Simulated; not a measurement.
We consider bcc W, described by B3LYP (VWN-RPA form) (PAW).

Numerical settings: plane-wave cutoff 460 eV, 14×14×14 k mesh, Fermi–Dirac smearing 0.05 eV, no spin polarisation, scalar-relativistic PAW data made under PBE.

Energies at three volumes about the minimum:

```csv
V (Å³/atom),E − E_lowest (meV/atom)
15.782,18.30
16.311,0.00
16.718,8.82
```

### Question
Fit a parabola by hand: where is the minimum, what lattice constant follows, and what is the bulk modulus?

### Answer
Slopes: (0.00 − 18.30)/(16.311 − 15.782) = -34.594 and (8.82 − 0.00)/(16.718 − 16.311) = 21.671 meV/Å³. Curvature E″ = 2 × (21.671 − (-34.594))/(16.718 − 15.782) = 120.224 meV/Å⁶. From the middle of the first interval, the slope vanishes at V0 = 16.0465 − (-34.594)/120.224 = 16.334 Å³/atom. B = V0 E″ = 16.334 × 120.224 meV/Å³ × 0.1602 GPa per meV/Å³ = 315 GPa. With 2 atoms in the cube, a = (2 × 16.334)^(1/3) = 3.197 Å. The full Birch–Murnaghan fit to all volumes gives V0 = 16.323 Å³/atom and B0 = 308 GPa.

Measured, for comparison: bulk modulus 312 GPa (zero-point energy and finite temperature contributions removed, our sources range from 300 to 328; as tabulated in doi:10.1021/acs.jctc.3c00612); lattice constant a 3.16 Å (static lattice: zero-point anharmonic expansion removed; as tabulated in Mejia-Rodriguez and Trickey (2018), arXiv:1807.09216). Computed (rounded) less measured: bulk modulus -1 % (inside the range of the sources held).
